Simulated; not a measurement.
**The cluster CdI₂: one molecule under many settings**

How do the results and run time of the cluster CdI₂ respond when the settings are drawn wide?

The runs use an electronic-structure code, Gaussian basis; the settings change from run to run.

4 further runs of the same task are left out: 4 set aside as unsound or not needed. Runs told in other sessions of the task aren't counted.

## Step 1: The geometry

The geometry comes from an earlier relaxation with r2SCAN-D4 in a triple-zeta def2 set; it is a stationary point. Cd, I take a core potential in def2 sets; no spin-orbit term is included.

3 atoms, charge 0, spin multiplicity 1.

Atoms are counted from 1 here; the program's logs count them from 0.

Bond lengths: Cd1–I2 2.586 Å, Cd1–I3 2.586 Å. Angles: I2–Cd1–I3 179.4°.

## Step 2: BLYP/def2-TZVPD

Set apart from the defaults: the search for lower states set to off.

The input, in.yaml:

```yaml
crystal:
  periodic: [false, false, false]
  atoms:
    - {symbol: Cd, position_ang: [-0.006198, -0.006396, -0.000171]}
    - {symbol: I, position_ang: [1.862100, -1.793898, -0.056560]}
    - {symbol: I, position_ang: [-1.855903, 1.800294, 0.056731]}
basis:
  gaussian: {orbitals: def2-TZVPD}
hamiltonian: {xc: {name: BLYP}}
scf: {lower_state_search: off}
output: {forces: true}
```

On the command line:

```bash
> dft run in.yaml --threads 4 --pin off --events-out ev --progress --plain --max-ram 3916MiB
```

The program printed:

```text
Functional definition: BLYP
  name "BLYP"
  cite "Becke, Phys. Rev. A 38, 3098 (1988) doi:10.1103/PhysRevA.38.3098"
  cite "Lee, Yang & Parr, Phys. Rev. B 37, 785 (1988) doi:10.1103/PhysRevB.37.785"
  parameter beta = 0.0042
  parameter a = 0.04918
  parameter b = 0.132
  parameter c = 0.2533
  parameter d = 0.349
  exchange = b88_x(beta = beta)
  correlation = lyp_c(a = a, b = b, c = c, d = d)
these checks for a lower state are left out or cut short: stability, starts, cluster_reference, orbital_swaps, neighbouring_geometries, increment
1197 factors; their error is unknown
mean field evaluation 1: about -20764.2810 eV, gradient 2.8e1 eV
mean field evaluation 2: about -20756.3596 eV, gradient 6.5e1 eV
mean field evaluation 4: about -20766.2441 eV, gradient 2.5e0 eV
mean field evaluation 8: about -20766.2567 eV, gradient 3.0e-2 eV
mean field evaluation 16: about -20766.2412 eV, gradient 4.2e-5 eV
mean field -20766.24123555 eV, -763.1452895424 hartree, gradient 3.3e-6 eV, S^2 0.000000; 0 other end points of the search recorded, 0 dependent functions left out
the calculation of the forces begins
reference -20766.24155003 eV, -763.1453010995 hartree; 35, 35 occupied and 123, 123 virtual orbitals, 1197 factors
Total energy: -20766.24155003 eV, -763.1453010995 hartree
Atom 0 at    -0.006198    -0.006396    -0.000171 Å, force     0.003534     0.003352     0.000089 eV/Å
Atom 1 at     1.862100    -1.793898    -0.056560 Å, force     0.353316    -0.344936    -0.010864 eV/Å
Atom 2 at    -1.855903     1.800294     0.056731 Å, force    -0.356851     0.341584     0.010775 eV/Å
Dipole moment:    -0.003440    -0.003533    -0.000094 e Å
Checks for a lower state left out: stability, starts, cluster_reference, orbital_swaps, neighbouring_geometries, increment
```

It took 0.9 s on 4 threads of Intel Xeon at 2.60GHz, shared host.

Largest force 0.494 eV/Å, dipole 0.02 D.

## Step 3: RPBE/def2-TZVPP

Options: density fitting with def2-universal-jkfit.

in.yaml, as its differences from that of step 2:

```diff
@@ -7,5 +7,4 @@
 basis:
-  gaussian: {orbitals: def2-TZVPD}
-hamiltonian: {xc: {name: BLYP}}
-scf: {lower_state_search: off}
+  gaussian: {orbitals: def2-TZVPP, fitting: {mean_field: def2-universal-jkfit}}
+hamiltonian: {xc: {name: RPBE}}
 output: {forces: true}
```

The command is unchanged.

The program printed, cut to the lines that bear on the results:

```text
Functional definition: RPBE
  name "RPBE"
  cite "Hammer, Hansen & Nørskov, Phys. Rev. B 59, 7413 (1999) doi:10.1103/PhysRevB.59.7413"
  cite "Perdew, Burke & Ernzerhof, Phys. Rev. Lett. 77, 3865 (1996) doi:10.1103/PhysRevLett.77.3865"
[...]
691 factors; integrals over basis functions are off by at most 5.5e-1 eV
[...]
mean field -20775.20872206 eV, -763.4748385936 hartree, gradient 7.3e-5 eV, S^2 0.000000; 0 other end points of the search recorded, 0 dependent functions left out
[...]
reference -20775.20875428 eV, -763.4748397776 hartree; 35, 35 occupied and 121, 121 virtual orbitals, 691 factors
Total energy: -20775.20875428 eV, -763.4748397776 hartree
Atom 0 at    -0.006198    -0.006396    -0.000171 Å, force     0.004473     0.004329     0.000115 eV/Å
Atom 1 at     1.862100    -1.793898    -0.056560 Å, force     0.265128    -0.260626    -0.008204 eV/Å
Atom 2 at    -1.855903     1.800294     0.056731 Å, force    -0.269600     0.256297     0.008089 eV/Å
Dipole moment:    -0.003743    -0.003845    -0.000103 e Å
```

Wall time 0.85 s (4 threads of Intel Xeon at 2.60GHz, shared host).

Largest force 0.372 eV/Å, dipole 0.03 D.

## Step 4: B3LYP/def2-SVP

Set apart from the defaults: D3(BJ) dispersion.

in.yaml, as its differences from that of step 3:

```diff
@@ -7,4 +7,4 @@
 basis:
-  gaussian: {orbitals: def2-TZVPP, fitting: {mean_field: def2-universal-jkfit}}
-hamiltonian: {xc: {name: RPBE}}
-output: {forces: true}
+  gaussian: {orbitals: def2-SVP}
+hamiltonian: {xc: {name: B3LYP}, dispersion: d3bj}
+scf: {omitted_lower_state_checks: [starts]}
```

Launched as before.

The program printed, cut to the lines that bear on the results:

```text
Functional definition: B3LYP
  name "B3LYP"
  cite "Stephens, Devlin, Chabalowski & Frisch, J. Phys. Chem. 98, 11623 (1994) doi:10.1021/j100096a001"
  cite "Becke, Phys. Rev. A 38, 3098 (1988) doi:10.1103/PhysRevA.38.3098"
  cite "Lee, Yang & Parr, Phys. Rev. B 37, 785 (1988) doi:10.1103/PhysRevB.37.785"
  cite "Vosko, Wilk & Nusair, Can. J. Phys. 58, 1200 (1980) doi:10.1139/p80-159"
[...]
996 factors; integrals over basis functions are off by at most 3.1e-4 eV
[...]
mean field -20775.45798859 eV, -763.4839989693 hartree, gradient 3.7e-5 eV, S^2 0.000000; 0 other end points of the search recorded, 0 dependent functions left out
reference -20775.45820429 eV, -763.4840068962 hartree; 35, 35 occupied and 48, 48 virtual orbitals, 996 factors
Total energy: -20775.67479597 eV, -763.4919664938 hartree
Checks for a lower state left out: starts
```

It took 0.9 s on 4 threads of Intel Xeon at 2.60GHz, shared host.

## Step 5: All runs side by side

| level | charge | multiplicity | geometry | functions | energy (eV) | time |
| --- | --- | --- | --- | --- | --- | --- |
| BLYP/def2-TZVPD | 0 | 1 | relaxed | 158 | -20766.242 | 0.9 s |
| RPBE/def2-TZVPP | 0 | 1 | relaxed | 156 | -20775.209 | 0.85 s |
| B3LYP/def2-SVP | 0 | 1 | relaxed | 83 | -20775.675 | 0.9 s |

## Step 6: Results

```
                                         quantity                    value
                                             runs                        3
                                         quickest  RPBE/def2-TZVPP, 0.85 s
                                          slowest   BLYP/def2-TZVPD, 0.9 s
spread of total energies, same state and geometry                   9.4 eV
                  dipole, same state and geometry           0.02 to 0.03 D
```

In words: The times lie within a factor of two. Total energies at one charge and spin differ by 9 eV between levels, so only differences within one level mean anything. At the r2SCAN-D4/def2-TZVP geometry and in the same state, the sound runs without point charges leave forces up to 0.49 eV/Å (BLYP/def2-TZVPD).
